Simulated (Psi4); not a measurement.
# M06-2X/cc-pVDZ run of C3H6O (acetone)

What is the energy change on altering one bond length of C3H6O (acetone) at M06-2X/cc-pVDZ? The job is set up through a QCSchema input.

Program for the calculation: Psi4 1.11.

1 further run of the same task is left out (set aside as unsound or not needed).

**Experimental background.**

From NIST CCCBDB, for the gas: dipole moment 2.88 D.

The results are compared with them further down.

## (1) Starting point

C3H6O: 10 atoms, total charge 0, spin state singlet. SMILES: `CC(C)=O`. Geometry: relaxed at PBE0-D4/def2-TZVP.

Bond lengths: C1–C2 1.506 Å, C2–C3 1.506 Å, C2–O4 1.206 Å, C1–H5 1.093 Å, C1–H6 1.094 Å, C1–H7 1.088 Å, C3–H8 1.094 Å, C3–H9 1.088 Å, C3–H10 1.093 Å. Some angles: C1–C2–C3 116.4°, C1–C2–O4 121.8°, C3–C2–O4 121.8°, C2–C1–H5 110.6°, C2–C1–H6 109.7°, C2–C1–H7 110.1°, C2–C3–H8 109.7°, C2–C3–H9 110.1°, C2–C3–H10 110.6°, H5–C1–H6 106.8°.

## (2) Energy and gradient at M06-2X/cc-pVDZ

File input.json:

```json
{
  "schema_name": "qcschema_input",
  "schema_version": 1,
  "molecule": {
    "schema_name": "qcschema_molecule",
    "schema_version": 2,
    "symbols": ["C", "C", "C", "O", "H", "H", "H", "H", "H", "H"],
    "geometry": [-1.4428059, 1.59436193, -1.14422917, 0.94108361, 0.08825021, -0.75702429, 0.99229519, -1.63688077, 1.50630069, 2.71175699, 0.25473508, -2.18093292, -3.09404858, 0.35243392, -1.15518958, -1.69791892, 2.91169001, 0.42896783, -1.33754815, 2.64448274, -2.90942234, -0.44200694, -3.11067817, 1.29181678, 2.84725035, -2.50502095, 1.69281666, 0.52175338, -0.593374, 3.22651839],
    "molecular_charge": 0,
    "molecular_multiplicity": 1,
    "fix_symmetry": "c1",
    "fix_com": true,
    "fix_orientation": true
  },
  "driver": "gradient",
  "model": {
    "method": "m06-2x",
    "basis": "cc-pVDZ"
  },
  "keywords": {
    "puream": true,
    "e_convergence": 1e-09,
    "d_convergence": 1e-08,
    "scf_type": "pk",
    "dft_radial_points": 99,
    "dft_spherical_points": 590
  }
}
```

Run with:

```console
psi4 --qcschema input.json -n 1 --memory 1600MB
```

stdout:

```text
[...]
  Running in c1 symmetry.
[...]
  Nuclear repulsion =  119.918713671535613
[...]
  Multiplicity = 1
[...]
  Nalpha       = 16
  Nbeta        = 16
[...]
    Number of basis functions: 86
[...]
   @RKS iter   1:  -192.85112875342088   -3.89845e-01   7.77007e-03 ADIIS/DIIS
[...]
   @RKS iter  11:  -193.07357255209922   -4.03588e-12   3.98523e-09 DIIS
[...]
    Orbital Energies [Eh]
    ---------------------
    Doubly Occupied:
       1A    -19.623026     2A    -10.634900     3A    -10.550056
       4A    -10.550026     5A     -1.164599     6A     -0.866639
       7A     -0.801977     8A     -0.611201     9A     -0.534037
      10A     -0.530307    11A     -0.524866    12A     -0.464088
      13A     -0.460990    14A     -0.440680    15A     -0.412142
      16A     -0.314230
[...]
  @RKS Final Energy:  -193.07357255209922
   => Energetics <=
    Nuclear Repulsion Energy =            119.9187136715356132
    One-Electron Energy =                -498.2787767060170836
    Two-Electron Energy =                 198.3167629860556076
    DFT Exchange-Correlation Energy =     -13.0302725036733520
    Empirical Dispersion Energy =           0.0000000000000000
    VV10 Nonlocal Energy =                  0.0000000000000000
    Total Energy =                       -193.0735725520992219
[...]
 Multipole Moments:
 ------------------------------------------------------------------------------------
     Multipole            Electronic (a.u.)      Nuclear  (a.u.)        Total (a.u.)
 ------------------------------------------------------------------------------------
 L = 1.  Multiply by 2.5417464519 to convert [e a0] to [Debye]
 Dipole X            :        -22.2820706           21.4349745           -0.8470961
 Dipole Y            :         -2.0912732            2.0118024           -0.0794708
 Dipole Z            :         17.9230394          -17.2416722            0.6813672
 Magnitude           :                                                    1.0900223
[...]
  -Total Gradient:
     Atom            X                  Y                   Z
    ------   -----------------  -----------------  -----------------
       1        0.000839462551    -0.000100947862    -0.000442495954
       2        0.000207794643     0.000021511018    -0.000180299356
       3        0.000633773953     0.000200124771    -0.000724337944
       4       -0.004258505107    -0.000394879682     0.003425897628
       5        0.003543111363     0.003107400906     0.000098127342
       6        0.000258634737    -0.002924838887    -0.003616883116
       7       -0.000809273129    -0.002313423783     0.004314447784
       8        0.003236908038     0.003253545290     0.000799437185
       9       -0.004654917610     0.001823481129     0.000064011130
      10        0.000989584670    -0.002673410375    -0.003727209823
[...]
```

It took 36 s on 1 thread of Intel Xeon 6975P-C (Granite Rapids), shared host; peak memory 1 GiB.

## (3) The distorted shape: the energy at M06-2X/cc-pVDZ

File job.json:

```json
{
  "schema_name": "qcschema_input",
  "schema_version": 1,
  "molecule": {
    "schema_name": "qcschema_molecule",
    "schema_version": 2,
    "symbols": ["C", "C", "C", "O", "H", "H", "H", "H", "H", "H"],
    "geometry": [-2.15792173, 2.04616332, -1.26038307, 0.94108361, 0.08825021, -0.75702429, 0.99229519, -1.63688077, 1.50630069, 2.71175699, 0.25473508, -2.18093292, -3.80916441, 0.80423531, -1.27134349, -2.41303475, 3.3634914, 0.31281392, -2.05266398, 3.09628413, -3.02557625, -0.44200694, -3.11067817, 1.29181678, 2.84725035, -2.50502095, 1.69281666, 0.52175338, -0.593374, 3.22651839],
    "molecular_charge": 0,
    "molecular_multiplicity": 1,
    "fix_symmetry": "c1"
  },
  "driver": "energy",
  "model": {
    "method": "m06-2x",
    "basis": "cc-pVDZ"
  },
  "keywords": {
    "reference": "rks",
    "puream": true,
    "e_convergence": 1e-09,
    "d_convergence": 1e-08,
    "scf_type": "pk",
    "dft_radial_points": 99,
    "dft_spherical_points": 590,
    "scf_properties": ["WIBERG_LOWDIN_INDICES", "MULLIKEN_CHARGES", "LOWDIN_CHARGES"]
  }
}
```

Run with:

```console
psi4 --qcschema job.json -n 1 --memory 1600MB
```

stdout:

```text
[...]
  Running in c1 symmetry.
[...]
  Nuclear repulsion =  112.315752122052004
[...]
  Multiplicity = 1
[...]
  Nalpha       = 16
  Nbeta        = 16
[...]
    Number of basis functions: 86
[...]
   @RKS iter   1:  -192.80611111859059   -7.66740e-01   7.78159e-03 DIIS/ADIIS
[...]
   @RKS iter  12:  -193.02524946123299   -2.44427e-12   3.89442e-09 DIIS
[...]
    Orbital Energies [Eh]
    ---------------------
    Doubly Occupied:
       1A    -19.648302     2A    -10.664906     3A    -10.563693
       4A    -10.560478     5A     -1.177690     6A     -0.847185
       7A     -0.770943     8A     -0.615428     9A     -0.526770
      10A     -0.517548    11A     -0.516162    12A     -0.461193
      13A     -0.456782    14A     -0.438450    15A     -0.430284
      16A     -0.299811
[...]
  @RKS Final Energy:  -193.02524946123299
   => Energetics <=
    Nuclear Repulsion Energy =            112.3157521220520039
    One-Electron Energy =                -483.0083237661400517
    Two-Electron Energy =                 190.6332942227919887
    DFT Exchange-Correlation Energy =     -12.9659720399369185
    Empirical Dispersion Energy =           0.0000000000000000
    VV10 Nonlocal Energy =                  0.0000000000000000
    Total Energy =                       -193.0252494612329883
[...]
 Multipole Moments:
 ------------------------------------------------------------------------------------
     Multipole            Electronic (a.u.)      Nuclear  (a.u.)        Total (a.u.)
 ------------------------------------------------------------------------------------
 L = 1.  Multiply by 2.5417464519 to convert [e a0] to [Debye]
 Dipole X            :          3.8479514           -4.4574203           -0.6094689
 Dipole Y            :         -0.1987976           -0.0461448           -0.2449425
 Dipole Z            :         -2.3554986            3.0893161            0.7338175
 Magnitude           :                                                    0.9848539
[...]
  Mulliken Charges: (a.u.)
   Center  Symbol    Alpha    Beta     Spin     Total
       1     C     3.10083  3.10083  0.00000 -0.20166
       2     C     2.97767  2.97767  0.00000  0.04467
       3     C     3.02116  3.02116  0.00000 -0.04231
       4     O     4.09093  4.09093  0.00000 -0.18187
       5     H     0.47272  0.47272  0.00000  0.05456
       6     H     0.47119  0.47119  0.00000  0.05761
       7     H     0.46666  0.46666  0.00000  0.06668
       8     H     0.46406  0.46406  0.00000  0.07189
       9     H     0.46817  0.46817  0.00000  0.06367
      10     H     0.46662  0.46662  0.00000  0.06676
[...]
```

The result, in JSON:

```text
{
 "driver": "energy",
 "model": {
  "method": "m06-2x",
  "basis": "cc-pVDZ"
 },
 "success": true,
 "return_result": -193.025249461233,
 "properties": {
  "calcinfo_nbasis": 86,
  "calcinfo_nmo": 86,
  "calcinfo_nalpha": 16,
  "calcinfo_nbeta": 16,
  "calcinfo_natom": 10,
  "nuclear_repulsion_energy": 112.315752122052,
  "return_energy": -193.025249461233,
  "scf_one_electron_energy": -483.00832376614005,
  "scf_two_electron_energy": 190.633294222792,
  "scf_xc_energy": -12.965972039936918,
  "scf_dipole_moment": [-0.6094688759942861, -0.24494246045689316, 0.7338175341725628],
  "scf_total_energy": -193.025249461233,
  "scf_iterations": 12
 }
}
```

Run time: 32 s. Hardware: 1 thread of Intel Xeon 6975P-C (Granite Rapids), shared host; peak memory 0.98 GiB.

## (4) Results

Level: M06-2X/cc-pVDZ.

```
                                                         quantity          value
                                        first shape: total energy  -193.07357 Eh
                                       first shape: dipole moment         2.77 D
                                         first shape: HOMO energy       -8.55 eV
                                         first shape: LUMO energy        1.09 eV
                                       first shape: HOMO–LUMO gap        9.64 eV
                            first shape: largest force on an atom     0.282 eV/Å
                                    distorted shape: total energy  -193.02525 Eh
                                   distorted shape: dipole moment         2.50 D
                                     distorted shape: HOMO energy       -8.16 eV
                                     distorted shape: LUMO energy        0.89 eV
                                   distorted shape: HOMO–LUMO gap        9.05 eV
energy change with the C1–C2 bond stretched from 1.506 to 1.958 Å       1.315 eV
```

What this shows: With the C1–C2 bond stretched from 1.506 to 1.958 Å the energy rises by 1.31 eV (127 kJ/mol). The first shape isn't relaxed at this level, so the change isn't measured from a minimum. The largest force (first shape) is 0.28 eV/Å: the shape isn't a stationary point for this species at this level. The measured dipole moment is 2.88 D (NIST CCCBDB); the computed value is 0.11 D (4 %) too low. Mulliken charges (distorted shape) run from -0.20 on C1 to +0.07 on H8; they depend strongly on the basis.
